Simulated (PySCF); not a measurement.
## Computed and published core binding energies of `C#N`

What was measured (core binding energies): C 1s of C1 293.40 eV [2]; C 1s of C1 293.40 eV [4]; C 1s of C1 293.50 eV [6]; C 1s of C1 293.50 eV [7]; N 1s of N2 (atom 2) 406.78 eV [2]; N 1s of N2 406.78 eV [4]; N 1s of N2 406.80 eV [6]; N 1s of N2 406.80 eV [7]; N 1s of N2 406.80 eV [9]. Sources and the comparison follow the method.

Species: HCN.
Z-matrix (Å and degrees, PBE0-D3(BJ)/def2-SVP geometry), rows numbered from 1:
```
C 
N   1  1.1537
H   1  1.0794  2  179.99
```

Level of theory: delta-SCF UKS SCAN, pcX-2 on the ionised atom, pcseg-1 elsewhere, spin-free X2C in PySCF. These are vertical core ionisation energies against the vacuum level, from separate self-consistent calculations with and without the core hole.

| atom | environment | level | this calculation (eV) | reference (eV) | difference (eV) | source |
| --- | --- | --- | --- | --- | --- | --- |
| C1 | cyano carbon | C 1s | 293.46 | 293.30 | +0.16 | [1] |
| C1 | cyano carbon | C 1s | 293.46 | 293.40 | +0.06 | [2] |
| C1 | cyano carbon | C 1s | 293.46 | 293.40 | +0.06 | [3] |
| C1 | cyano carbon | C 1s | 293.46 | 293.40 | +0.06 | [4] |
| C1 | cyano carbon | C 1s | 293.46 | 293.47 | -0.01 | [5] |
| C1 | cyano carbon | C 1s | 293.46 | 293.50 | -0.04 | [6] |
| C1 | cyano carbon | C 1s | 293.46 | 293.50 | -0.04 | [7] |
| C1 | cyano carbon | C 1s | 293.46 | 294.80 | -1.34 | [8] |
| N2 | cyano nitrogen | N 1s | 406.67 | 406.66 | +0.01 | [1] |
| N2 | cyano nitrogen | N 1s | 406.67 | 406.77 | -0.10 | [3] |
| N2 | cyano nitrogen | N 1s | 406.67 | 406.78 | -0.11 | [2] |
| N2 | cyano nitrogen | N 1s | 406.67 | 406.78 | -0.11 | [4] |
| N2 | cyano nitrogen | N 1s | 406.67 | 406.80 | -0.13 | [6] |
| N2 | cyano nitrogen | N 1s | 406.67 | 406.80 | -0.13 | [7] |
| N2 | cyano nitrogen | N 1s | 406.67 | 406.80 | -0.13 | [9] |
| N2 | cyano nitrogen | N 1s | 406.67 | 406.86 | -0.19 | [5] |
| N2 | cyano nitrogen | N 1s | 406.67 | 408.45 | -1.78 | [8] |

[1] computed, CVS-FCI/ACVQZ, gas; Reference energies for non-relativistic core ionization potentials, arXiv:2604.05920 Note: vertical, non-relativistic; basis ACVQZ (aug-cc-pCVXZ family as the paper defines it).
[2] measured, gas; Chong, Molecules 2021, 26, 1947 (electron spectra of vapor-phase indole and four azaindoles)
[3] computed, CVS-FCI/ACVTZ, gas; Reference energies for non-relativistic core ionization potentials, arXiv:2604.05920 Note: vertical, non-relativistic; basis ACVTZ (aug-cc-pCVXZ family as the paper defines it).
[4] measured, gas; Zheng, Zhang, Jin, Southworth, Cheng, Phys. Chem. Chem. Phys. 2022, 24, 13587
[5] computed, CVS-ΔCCSD(T)+ΔCVS, SFX2C-1e, CBS(cc-pCVXZ, X=T,Q,5), gas; Zheng, Zhang, Jin, Southworth, Cheng, Phys. Chem. Chem. Phys. 2022, 24, 13587
[6] measured, gas; Arias-Martinez, Cunha, Oosterbaan, Lee, Head-Gordon, Phys. Chem. Chem. Phys. 2022, 24, 20728 (arXiv:2204.13056)
[7] measured, gas; CORE65 (Golze, Keller, Rinke, J. Phys. Chem. Lett. 2020, 11, 1840), as tabulated in Jana, Herbert, J. Chem. Phys. 2023, 158, 094111, SI
[8] computed, CVS-FCI/ACVDZ, gas; Reference energies for non-relativistic core ionization potentials, arXiv:2604.05920 Note: vertical, non-relativistic; basis ACVDZ (aug-cc-pCVXZ family as the paper defines it).
[9] measured, gas; Reference energies for non-relativistic core ionization potentials, arXiv:2604.05920

How well does this level of theory reproduce the measurements here?

Over the 4 different measured values (2 distinct lines) the mean signed difference is -0.05 eV, the mean unsigned one 0.08 eV and the largest 0.13 eV; the computed references in the table aren't counted. The calculation is vertical and has no vibrational structure, and measured positions depend on the energy calibration.

Isolated species at its PBE0-D3(BJ)/def2-SVP geometry, gas phase.

Time and hardware: the PySCF run behind this (3 atoms in its input) took 2.2 s (wall time) on one thread (processor not recorded).
